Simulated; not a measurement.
# AlH2(NMe2) (C2H8AlN): geometry, orbitals and charge

Aim: characterise AlH2(NMe2) (C2H8AlN) as a singlet: its structure, frontier levels and distribution of charge.

Method: RKS PBE0-D4/def2-TZVP; program: unnamed code, Gaussian basis.

Plan: a search for the lowest solution at PBE0-D4/def2-SVP; a single point at PBE0-D4/def2-TZVP.

2 further runs of the same task are left out: 2 set aside as unsound or not needed.

## Step 1: The geometry

The geometry is that of the singlet, from an earlier relaxation (PBE0-D4/def2-SVP).

12 atoms, charge 0, spin multiplicity 1.

Atoms are counted from 1 here; the program's logs count them from 0.

Bond lengths: Al1–N4 1.785 Å, Al1–H5 1.587 Å, Al1–H6 1.588 Å, C2–N4 1.442 Å, C2–H7 1.108 Å, C2–H8 1.101 Å, C2–H9 1.108 Å, C3–N4 1.442 Å, C3–H10 1.101 Å, C3–H11 1.108 Å, C3–H12 1.108 Å. Angles: N4–Al1–H5 117.3°, N4–Al1–H6 117.3°, H5–Al1–H6 125.3°, N4–C2–H7 111.9°, N4–C2–H8 111.0°, N4–C2–H9 111.9°, H7–C2–H8 107.6°, H7–C2–H9 106.8°, H8–C2–H9 107.6°, N4–C3–H10 111.0°, N4–C3–H11 111.9°, N4–C3–H12 111.8°, H10–C3–H11 107.6°, H10–C3–H12 107.6°, H11–C3–H12 106.8°, Al1–N4–C2 123.6°, Al1–N4–C3 123.6°, C2–N4–C3 112.8°.

Bonds by kind at the end (by distance):

```
bond  count  shortest (Å)  longest (Å)
 C–N      2         1.442        1.442
Al–N      1         1.785        1.785
 C–H      6         1.101        1.108
Al–H      2         1.587        1.588
```

## Step 2: Searching for the lowest solution, PBE0-D4/def2-SVP

start.molden holds the orbitals of an earlier run on this state, given as this run's starting guess.

Contents of in.yaml:

```yaml
crystal:
  periodic: [false, false, false]
  atoms:
    - {symbol: Al, position_ang: [0.932599, 1.612595, 0.003391]}
    - {symbol: C, position_ang: [-0.709990, -0.423981, 1.130458]}
    - {symbol: C, position_ang: [-0.013992, -0.822576, -1.134215]}
    - {symbol: N, position_ang: [0.038180, 0.067558, -0.000532]}
    - {symbol: H, position_ang: [1.710544, 2.007984, -1.322613]}
    - {symbol: H, position_ang: [0.895523, 2.472680, 1.337292]}
    - {symbol: H, position_ang: [-1.782389, -0.561889, 0.887416]}
    - {symbol: H, position_ang: [-0.648889, 0.276281, 1.978043]}
    - {symbol: H, position_ang: [-0.332521, -1.405584, 1.479939]}
    - {symbol: H, position_ang: [0.564134, -0.418423, -1.979759]}
    - {symbol: H, position_ang: [0.399632, -1.822217, -0.893816]}
    - {symbol: H, position_ang: [-1.052820, -0.982426, -1.485594]}
basis:
  gaussian: {orbitals: def2-SVP, initial_orbitals: start.molden}
hamiltonian: {xc: pbe0, dispersion: d4}
output: {orbitals: {seedname: orbitals}}
```

On the command line:

```console
dft run in.yaml --threads 2 --pin off --events-out ev --progress --plain --max-ram 4352MiB
```

What it wrote:

```text
Functional definition: PBE0
  name "PBE0"
  cite "Adamo & Barone, J. Chem. Phys. 110, 6158 (1999) doi:10.1063/1.478522"
  cite "Perdew, Burke & Ernzerhof, Phys. Rev. Lett. 77, 3865 (1996) doi:10.1103/PhysRevLett.77.3865"
  parent pbe
  parameter a = 0.25
  parameter kappa = 0.804
  parameter beta = 0.06672455060314922
  exchange = (1 - a)*pbe_x(kappa = kappa, mu = beta*pi^2/3) + a*exact_x
  correlation = pbe_c(beta = beta)
1178 factors; their error is unknown
mean field evaluation 1: about -10147.5616 eV, gradient 1.5e2 eV
mean field evaluation 2: about -10200.5083 eV, gradient 9.9e1 eV
mean field evaluation 4: about -10278.6222 eV, gradient 9.6e0 eV
mean field evaluation 8: about -10279.1776 eV, gradient 1.3e-4 eV
mean field evaluation 16: about -10279.0928 eV, gradient 9.1e-1 eV
mean field -10279.17759330 eV, -377.7528090770 hartree, gradient 1.1e-5 eV, S^2 0.000000; 1 other end points of the search recorded, 0 dependent functions left out
reference -10279.17762254 eV, -377.7528101515 hartree; 20, 20 occupied and 80, 80 virtual orbitals, 1178 factors
Total energy: -10279.35980878 eV, -377.7595053725 hartree
```

It took 2.3 s on 2 threads of Intel Xeon 6975P-C, shared host.

HOMO -6.40 eV, LUMO -0.65 eV.

## Step 3: Single point, PBE0-D4/def2-TZVP

Changes to in.yaml since step 2:

```diff
@@ -16,4 +16,5 @@
 basis:
-  gaussian: {orbitals: def2-SVP, initial_orbitals: start.molden}
+  gaussian: {orbitals: def2-TZVP, initial_orbitals: start.molden}
 hamiltonian: {xc: pbe0, dispersion: d4}
+scf: {omitted_lower_state_checks: [starts]}
 output: {orbitals: {seedname: orbitals}}
```

Same command.

What it wrote:

```text
Functional definition: PBE0
  name "PBE0"
  cite "Adamo & Barone, J. Chem. Phys. 110, 6158 (1999) doi:10.1063/1.478522"
  cite "Perdew, Burke & Ernzerhof, Phys. Rev. Lett. 77, 3865 (1996) doi:10.1103/PhysRevLett.77.3865"
  parent pbe
  parameter a = 0.25
  parameter kappa = 0.804
  parameter beta = 0.06672455060314922
  exchange = (1 - a)*pbe_x(kappa = kappa, mu = beta*pi^2/3) + a*exact_x
  correlation = pbe_c(beta = beta)
these checks for a lower state are left out or cut short: starts
1146 factors; their error is unknown
mean field evaluation 1: about -10283.2818 eV, gradient 1.1e2 eV
mean field evaluation 2: about -10285.4725 eV, gradient 2.3e0 eV
mean field evaluation 4: about -10285.4908 eV, gradient 3.9e-1 eV
mean field evaluation 8: about -10285.4910 eV, gradient 2.0e-5 eV
mean field -10285.49101941 eV, -377.9848232070 hartree, gradient 2.0e-5 eV, S^2 0.000000; 0 other end points of the search recorded, 0 dependent functions left out
reference -10285.49105702 eV, -377.9848245892 hartree; 20, 20 occupied and 158, 158 virtual orbitals, 1146 factors
Total energy: -10285.67324326 eV, -377.9915198102 hartree
Checks for a lower state left out: starts
```

Wall time 2.3 s (2 threads of Intel Xeon 6975P-C, shared host).

HOMO -6.45 eV, LUMO -0.79 eV.

Mulliken charges, from this run's orbitals:

```csv
atom,value (e)
Al1,0.28
C2,-0.30
C3,-0.30
N4,-0.20
H5,-0.11
H6,-0.11
H7,0.12
H8,0.14
H9,0.12
H10,0.14
H11,0.12
H12,0.12
```

Largest Mayer bond orders: Al1–N4 1.25; C2–N4 0.98; C3–N4 0.98; C2–H8 0.96; C3–H10 0.96; C2–H7 0.96; C2–H9 0.96; C3–H11 0.96; C3–H12 0.96; Al1–H5 0.95.

## Step 4: Outcome

| quantity | value |
| --- | --- |
| point group | C2v |
| commonest bond, hydrogen aside | C–N, 2 of mean length 1.442 Å |
| HOMO, LUMO at PBE0-D4/def2-TZVP | -6.45, -0.79 eV |

What this shows: No usable vibrations, so a minimum isn't proven.
